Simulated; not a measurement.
We consider chalcopyrite CuGaS₂, described by RPBE (plane waves, PAW).

Numerical settings: plane-wave cutoff 520 eV, 10×10×10 k mesh, Fermi–Dirac smearing 0.01 eV, no spin polarisation, scalar-relativistic PAW data made under PBE.

Shape and atoms are relaxed at each volume.

The direct gap at Γ against volume; x = 100 ln(V/19.867 Å³). One gap is withheld.

| V (Å³/atom) | x | gap (eV) |
|---|---|---|
| 19.073 | -4.08 | ? |
| 19.470 | -2.02 | 0.677 |
| 19.867 | 0.00 | 0.583 |
| 20.265 | 1.98 | 0.495 |
| 20.662 | 3.92 | 0.411 |

Fit a straight line to the rows shown, give the volume deformation potential and predict the withheld gap.

Means of the 4 rows: x̄ = 0.970, ȳ = 0.5415 eV. Σ(x − x̄)(y − ȳ) = -0.8773 and Σ(x − x̄)² = 19.604, so the slope is -0.0448 eV per unit of x, and dE_g/d ln V = -4.5 eV. At x = -4.08: 0.5415 + (-0.0448) × (-4.08 − (0.970)) = 0.768 eV. The run gives 0.776 eV, 0.008 eV above the line, as the curve bends the same way over all rows.

Measured, for comparison: band gap 2.5 eV (temperature not stated, not corrected to a static lattice, direct or pseudo-direct at Γ; as tabulated in Ghosh et al. (2024), arXiv:2401.16805).

Spin–orbit coupling is not included.
